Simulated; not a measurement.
With DFT-PBE+D3(BJ) with PAW potentials, Mg in the hcp (Mg type) structure (P6_3/mmc) relaxes to a = 3.151 Å, c = 5.048 Å. Mg has 12 nearest neighbours from 3.11 Å (anticuboctahedral).

Electronic character: metallic (no gap).

Measured, for comparison: V (Å³/atom) 22.65 [static lattice; 0 K; as given in K. Lejaeghere, V. Van Speybroeck, G. Van Oost et al., Critical reviews in solid state and materials sciences (2013), arXiv:1204.2733] against 21.70. The calculation is for a static lattice.

The PBE+D3(BJ) relaxation kept the symmetry of its start. The pairwise dispersion correction was not fitted to metals. Axis ratios of metals converge slowly with the k-mesh, so a and c are less sure than the volume.

Potentials: the later of the program's two PAW sets.
